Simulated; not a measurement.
System: spinel ZnGa2O4. Method: PBEsol (plane waves, PAW).

Numerical settings: plane-wave cutoff 520 eV, 8×8×8 k mesh, Fermi–Dirac smearing 0.01 eV, scalar-relativistic PAW data made under PBE.

The volume scan:

```json
[
 {"V (Å³/atom)": "9.942", "E − E_lowest (meV/atom)": "10.46", "P (GPa)": "8.39"},
 {"V (Å³/atom)": "10.150", "E − E_lowest (meV/atom)": "2.53", "P (GPa)": "3.97"},
 {"V (Å³/atom)": "10.357", "E − E_lowest (meV/atom)": "0.00", "P (GPa)": "0.01"},
 {"V (Å³/atom)": "10.564", "E − E_lowest (meV/atom)": "2.32", "P (GPa)": "-3.53"},
 {"V (Å³/atom)": "10.771", "E − E_lowest (meV/atom)": "8.98", "P (GPa)": "-6.71"}
]
```

Question: Fit the third-order Birch–Murnaghan equation and give B0 and B′.

Answer: V0 = 10.357 Å³/atom, B0 = 187 GPa, B′ = 4.5 (fit to the energies at full precision).

Shape and atoms are relaxed at each volume.

Measured, for comparison: equilibrium volume per atom 10.34 Å³/atom (temperature not stated, no zero-point or thermal correction; as tabulated in Errandonea et al. (2009), arXiv:1005.0264). Computed less measured: equilibrium volume per atom +0.2 %.
